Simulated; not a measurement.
# Si₂NH₆ radical: single points with varied inputs

Aim: run Si₂NH₆ radical under a spread of inputs, and see what each costs and gives.

Method: the settings change from run to run; program: unnamed code, Gaussian basis.

## 1. The relaxed structure

An earlier PBE0-D4 in a triple-zeta def2 set relaxation fixed the geometry.

SMILES `N[SiH][SiH3]`, 9 atoms, charge 0, spin multiplicity 2.

Atoms are counted from 1 here; the program's logs count them from 0.

Bond lengths: N1–Si2 1.726 Å, N1–H4 1.007 Å, N1–H5 1.007 Å, Si2–Si3 2.338 Å, Si2–H6 1.494 Å, Si3–H7 1.491 Å, Si3–H8 1.490 Å, Si3–H9 1.488 Å. Angles: Si2–N1–H4 121.0°, Si2–N1–H5 120.5°, H4–N1–H5 111.4°, N1–Si2–Si3 110.8°, N1–Si2–H6 105.7°, Si3–Si2–H6 112.7°, Si2–Si3–H7 114.8°, Si2–Si3–H8 108.4°, Si2–Si3–H9 108.6°, H7–Si3–H8 107.8°, H7–Si3–H9 108.7°, H8–Si3–H9 108.3°.

## 2. wPBEh/def2-mTZVPP

Set apart from the defaults: atoms shaken by 0.08 Å, a point charge of 1.00 e beside it.

in.yaml reads:

```yaml
crystal:
  periodic: [false, false, false]
  atoms:
    - {symbol: N, position_ang: [-1.003110, 1.002200, -1.369112]}
    - {symbol: Si, position_ang: [-0.425565, 0.841957, 0.326461]}
    - {symbol: Si, position_ang: [0.559595, -1.028976, 1.059443]}
    - {symbol: H, position_ang: [-1.302100, 0.147235, -1.803652]}
    - {symbol: H, position_ang: [-0.933297, 1.686388, -1.936819]}
    - {symbol: H, position_ang: [0.478371, 1.931159, 0.424424]}
    - {symbol: H, position_ang: [1.925759, -1.320085, 0.184031]}
    - {symbol: H, position_ang: [-0.147689, -2.137053, 0.598579]}
    - {symbol: H, position_ang: [0.803391, -1.040879, 2.355233]}
basis:
  gaussian: {orbitals: def2-mTZVPP, point_charges: [{charge: 1.00, position_ang: [6.310, 0.189, 0.169]}]}
magnetization: {spin_polarized: true, initial_magnetization: 1}
hamiltonian: {xc: {name: wPBEh}}
output: {forces: true}
```

Started as:

```bash
$ dft run in.yaml --threads 2 --pin off --events-out ev --progress --plain --max-ram 32768MiB --backend cpu
```

The log of the run, cut to the lines that bear on the results:

```text
Functional definition: wPBEh
  name "wPBEh"
  cite "Heyd, Scuseria & Ernzerhof, J. Chem. Phys. 118, 8207 (2003) doi:10.1063/1.1564060"
  cite "Krukau, Vydrov, Izmaylov & Scuseria, J. Chem. Phys. 125, 224106 (2006) doi:10.1063/1.2404663"
  cite "Heyd & Scuseria, J. Chem. Phys. 120, 7274 (2004) doi:10.1063/1.1668634"
  cite "Ernzerhof & Perdew, J. Chem. Phys. 109, 3313 (1998) doi:10.1063/1.476928"
  cite "Perdew, Burke & Ernzerhof, Phys. Rev. Lett. 77, 3865 (1996) doi:10.1103/PhysRevLett.77.3865"
  parent pbe
[...]
1002 factors; integrals over basis functions are off by at most 1.1e-3 eV
104 factors; integrals over basis functions are off by at most 5.4e-7 eV
[...]
mean field -17334.36207045 eV, -637.0260564364 hartree, gradient 3.6e-5 eV, S^2 0.754589; 0 other end points of the search recorded, 0 dependent functions left out
[...]
reference -17334.36211291 eV, -637.0260579969 hartree; 21, 20 occupied and 87, 88 virtual orbitals, 1002 factors
Total energy: -17334.36211291 eV, -637.0260579969 hartree
Atom 0 at    -1.003110     1.002200    -1.369112 Å, force    -0.012242    -7.160066     6.535449 eV/Å
Atom 1 at    -0.425565     0.841957     0.326461 Å, force    -1.870368     0.968487    -1.986463 eV/Å
Atom 2 at     0.559595    -1.028976     1.059443 Å, force     2.096805    -0.027155    -5.169913 eV/Å
Atom 3 at    -1.302100     0.147235    -1.803652 Å, force    -0.264611     0.052981    -0.231628 eV/Å
Atom 4 at    -0.933297     1.686388    -1.936819 Å, force     0.763512     6.144025    -4.648241 eV/Å
Atom 5 at     0.478371     1.931159     0.424424 Å, force     0.897530     1.223387     0.392174 eV/Å
Atom 6 at     1.925759    -1.320085     0.184031 Å, force    -1.077428     0.448185     1.183581 eV/Å
Atom 7 at    -0.147689    -2.137053     0.598579 Å, force    -1.292442    -1.663265    -0.307559 eV/Å
Atom 8 at     0.803391    -1.040879     2.355233 Å, force     0.811781     0.029738     4.234581 eV/Å
Dipole moment:    -0.294526     0.022764    -0.147718 e Å
```

Wall time 5 s (2 threads, shared host).

Largest force 9.694 eV/Å, dipole 1.59 D, ⟨S²⟩ 0.755.

## 3. B3LYP5/6-31++G**

Options: multiplicity 4, atoms shaken by 0.03 Å, density fitting with def2-universal-jkfit, high accuracy.

in.yaml reads:

```yaml
crystal:
  periodic: [false, false, false]
  atoms:
    - {symbol: N, position_ang: [-0.842166, 0.850333, -1.435631]}
    - {symbol: Si, position_ang: [-0.439300, 0.909514, 0.279503]}
    - {symbol: Si, position_ang: [0.630852, -1.109697, 0.969720]}
    - {symbol: H, position_ang: [-1.329552, 0.071984, -1.748540]}
    - {symbol: H, position_ang: [-0.909478, 1.729489, -1.935143]}
    - {symbol: H, position_ang: [0.436903, 2.123561, 0.461323]}
    - {symbol: H, position_ang: [1.930982, -1.354200, 0.294026]}
    - {symbol: H, position_ang: [-0.303287, -2.194928, 0.639532]}
    - {symbol: H, position_ang: [0.880443, -1.025402, 2.458148]}
basis:
  gaussian: {orbitals: "6-31++G**", fitting: {mean_field: def2-universal-jkfit}}
magnetization: {spin_polarized: true, initial_magnetization: 3}
hamiltonian: {xc: {name: B3LYP5}}
accuracy: high
```

Same command.

The log of the run, cut to the lines that bear on the results:

```text
Functional definition: B3LYP5
  name "B3LYP5"
  cite "Stephens, Devlin, Chabalowski & Frisch, J. Phys. Chem. 98, 11623 (1994) doi:10.1021/j100096a001"
  cite "Becke, Phys. Rev. A 38, 3098 (1988) doi:10.1103/PhysRevA.38.3098"
  cite "Lee, Yang & Parr, Phys. Rev. B 37, 785 (1988) doi:10.1103/PhysRevB.37.785"
  cite "Vosko, Wilk & Nusair, Can. J. Phys. 58, 1200 (1980) doi:10.1139/p80-159"
[...]
441 factors; integrals over basis functions are off by at most 3.5e-1 eV
[...]
mean field -17332.77401107 eV, -636.9676963308 hartree, gradient 2.3e-8 eV, S^2 3.755107; 3 other end points of the search recorded, 0 dependent functions left out
reference -17332.77405035 eV, -636.9676977741 hartree; 22, 19 occupied and 79, 82 virtual orbitals, 441 factors
Total energy: -17332.77405035 eV, -636.9676977741 hartree
```

Run time: 12 s. Hardware: 2 threads, shared host.

⟨S²⟩ 3.755.

## 4. B3LYP/cc-pVTZ

Set apart from the defaults: charge +1, multiplicity 1, coordinates scaled by 0.96, D3(BJ) with three-body dispersion, relativity set to scalar, high accuracy.

in.yaml reads:

```yaml
crystal:
  periodic: [false, false, false]
  atoms:
    - {symbol: N, position_ang: [-0.768117, 0.806683, -1.345292]}
    - {symbol: Si, position_ang: [-0.396083, 0.865975, 0.267782]}
    - {symbol: Si, position_ang: [0.602691, -1.033941, 0.924039]}
    - {symbol: H, position_ang: [-1.302459, 0.086339, -1.706615]}
    - {symbol: H, position_ang: [-0.884078, 1.621756, -1.852810]}
    - {symbol: H, position_ang: [0.443176, 2.018008, 0.430229]}
    - {symbol: H, position_ang: [1.860963, -1.299753, 0.294936]}
    - {symbol: H, position_ang: [-0.271119, -2.128362, 0.633429]}
    - {symbol: H, position_ang: [0.799987, -0.981057, 2.337885]}
basis:
  gaussian: {orbitals: cc-pVTZ}
total_charge: 1
hamiltonian: {xc: {name: B3LYP}, dispersion: d3bjatm, pseudopotentials: {relativity: scalar}}
accuracy: high
output: {forces: true}
```

Same command.

The log of the run, cut to the lines that bear on the results:

```text
Functional definition: B3LYP
  name "B3LYP"
  cite "Stephens, Devlin, Chabalowski & Frisch, J. Phys. Chem. 98, 11623 (1994) doi:10.1021/j100096a001"
  cite "Becke, Phys. Rev. A 38, 3098 (1988) doi:10.1103/PhysRevA.38.3098"
  cite "Lee, Yang & Parr, Phys. Rev. B 37, 785 (1988) doi:10.1103/PhysRevB.37.785"
  cite "Vosko, Wilk & Nusair, Can. J. Phys. 58, 1200 (1980) doi:10.1139/p80-159"
[...]
3234 factors; integrals over basis functions are off by at most 4.4e-9 eV
[...]
mean field -17367.64944487 eV, -638.2493448834 hartree, gradient 1.4e-8 eV, S^2 0.000000; 0 other end points of the search recorded, 0 dependent functions left out
[...]
reference -17367.64948925 eV, -638.2493465145 hartree; 20, 20 occupied and 162, 162 virtual orbitals, 3234 factors
Total energy: -17368.00095304 eV, -638.2622625704 hartree
Relativity: scalar
Atom 0 at    -0.768117     0.806683    -1.345292 Å, force     0.183939     0.073150     1.923619 eV/Å
Atom 1 at    -0.396083     0.865975     0.267782 Å, force     1.313768     0.190908    -0.854338 eV/Å
Atom 2 at     0.602691    -1.033941     0.924039 Å, force    -0.251876    -1.716629     1.166413 eV/Å
Atom 3 at    -1.302459     0.086339    -1.706615 Å, force    -1.097821    -1.900012    -1.107110 eV/Å
Atom 4 at    -0.884078     1.621756    -1.852810 Å, force    -0.131043     1.989664    -1.444820 eV/Å
Atom 5 at     0.443176     2.018008     0.430229 Å, force    -0.149908     1.205262     0.457874 eV/Å
Atom 6 at     1.860963    -1.299753     0.294936 Å, force     0.812711     0.499356    -0.811255 eV/Å
Atom 7 at    -0.271119    -2.128362     0.633429 Å, force    -0.749349    -0.623317    -0.316660 eV/Å
Atom 8 at     0.799987    -0.981057     2.337885 Å, force     0.069579     0.281617     0.986276 eV/Å
Dipole moment:    -0.426330     0.431000    -0.245674 e Å
```

Wall time 20 s (2 threads, shared host); peak memory 0.91 GiB.

Largest force 2.462 eV/Å.

## 5. wPBEh/def2-mTZVPP

Options: restricted open-shell orbitals, density fitting with def2-universal-jkfit.

in.yaml reads:

```yaml
crystal:
  periodic: [false, false, false]
  atoms:
    - {symbol: N, position_ang: [-0.800122, 0.840294, -1.401345]}
    - {symbol: Si, position_ang: [-0.412586, 0.902057, 0.278940]}
    - {symbol: Si, position_ang: [0.627803, -1.077022, 0.962541]}
    - {symbol: H, position_ang: [-1.356728, 0.089936, -1.777724]}
    - {symbol: H, position_ang: [-0.920915, 1.689329, -1.930011]}
    - {symbol: H, position_ang: [0.461641, 2.102092, 0.448155]}
    - {symbol: H, position_ang: [1.938503, -1.353910, 0.307225]}
    - {symbol: H, position_ang: [-0.282415, -2.217043, 0.659822]}
    - {symbol: H, position_ang: [0.833320, -1.021934, 2.435297]}
basis:
  gaussian: {orbitals: def2-mTZVPP, fitting: {mean_field: def2-universal-jkfit}}
magnetization: {spin_polarized: false, initial_magnetization: 1}
hamiltonian: {xc: {name: wPBEh}}
```

The command is unchanged.

The log of the run, cut to the lines that bear on the results:

```text
Functional definition: wPBEh
  name "wPBEh"
  cite "Heyd, Scuseria & Ernzerhof, J. Chem. Phys. 118, 8207 (2003) doi:10.1063/1.1564060"
  cite "Krukau, Vydrov, Izmaylov & Scuseria, J. Chem. Phys. 125, 224106 (2006) doi:10.1063/1.2404663"
  cite "Heyd & Scuseria, J. Chem. Phys. 120, 7274 (2004) doi:10.1063/1.1668634"
  cite "Ernzerhof & Perdew, J. Chem. Phys. 109, 3313 (1998) doi:10.1063/1.476928"
  cite "Perdew, Burke & Ernzerhof, Phys. Rev. Lett. 77, 3865 (1996) doi:10.1103/PhysRevLett.77.3865"
  parent pbe
[...]
441 factors; integrals over basis functions are off by at most 4.0e-1 eV
441 factors; integrals over basis functions are off by at most 1.8e-7 eV
[...]
mean field -17335.61494342 eV, -637.0720986690 hartree, gradient 3.7e-5 eV, S^2 0.750000; 0 other end points of the search recorded, 0 dependent functions left out
reference -17335.61498615 eV, -637.0721002391 hartree; 21, 20 occupied and 87, 88 virtual orbitals, 441 factors
Total energy: -17335.61498615 eV, -637.0721002391 hartree
```

It took 4.2 s on 2 threads, shared host.

## 6. B3LYP/cc-pVTZ-DK

This run has the search for lower states set to full.

Edit in.yaml of step 5 so:

```diff
@@ -13,4 +13,6 @@
 basis:
-  gaussian: {orbitals: def2-mTZVPP, fitting: {mean_field: def2-universal-jkfit}}
-magnetization: {spin_polarized: false, initial_magnetization: 1}
-hamiltonian: {xc: {name: wPBEh}}
+  gaussian: {orbitals: cc-pVTZ-DK}
+magnetization: {spin_polarized: true, initial_magnetization: 1}
+hamiltonian: {xc: {name: B3LYP}}
+scf: {lower_state_search: full}
+output: {forces: true}
```

Launched as before.

The log of the run, cut to the lines that bear on the results:

```text
Functional definition: B3LYP
  name "B3LYP"
  cite "Stephens, Devlin, Chabalowski & Frisch, J. Phys. Chem. 98, 11623 (1994) doi:10.1021/j100096a001"
  cite "Becke, Phys. Rev. A 38, 3098 (1988) doi:10.1103/PhysRevA.38.3098"
  cite "Lee, Yang & Parr, Phys. Rev. B 37, 785 (1988) doi:10.1103/PhysRevB.37.785"
  cite "Vosko, Wilk & Nusair, Can. J. Phys. 58, 1200 (1980) doi:10.1139/p80-159"
[...]
1108 factors; their error is unknown
[...]
mean field -17378.72273569 eV, -638.6562808153 hartree, gradient 1.1e-5 eV, S^2 0.753523; 4 other end points of the search recorded, 0 dependent functions left out
[...]
reference -17378.72300138 eV, -638.6562905791 hartree; 21, 20 occupied and 161, 162 virtual orbitals, 1108 factors
Total energy: -17378.72300138 eV, -638.6562905791 hartree
Relativity: scalar
Atom 0 at    -0.800122     0.840294    -1.401345 Å, force    -0.040464     0.004687    -0.288347 eV/Å
Atom 1 at    -0.412586     0.902057     0.278940 Å, force    -0.044726     0.157683     0.315073 eV/Å
Atom 2 at     0.627803    -1.077022     0.962541 Å, force     0.085749    -0.155585     0.062628 eV/Å
Atom 3 at    -1.356728     0.089936    -1.777724 Å, force    -0.016305     0.005005    -0.027429 eV/Å
Atom 4 at    -0.920915     1.689329    -1.930011 Å, force    -0.014617    -0.001323    -0.038671 eV/Å
Atom 5 at     0.461641     2.102092     0.448155 Å, force     0.012661    -0.003881    -0.016083 eV/Å
Atom 6 at     1.938503    -1.353910     0.307225 Å, force    -0.017783    -0.014371     0.023453 eV/Å
Atom 7 at    -0.282415    -2.217043     0.659822 Å, force     0.033808     0.021169     0.013280 eV/Å
Atom 8 at     0.833320    -1.021934     2.435297 Å, force     0.001677    -0.013384    -0.043904 eV/Å
Dipole moment:    -0.208198     0.091221    -0.313753 e Å
```

It took 21 s on 2 threads, shared host; peak memory 0.63 GiB.

Largest force 0.355 eV/Å, dipole 1.86 D, ⟨S²⟩ 0.754.

[end of part 1 of 2]
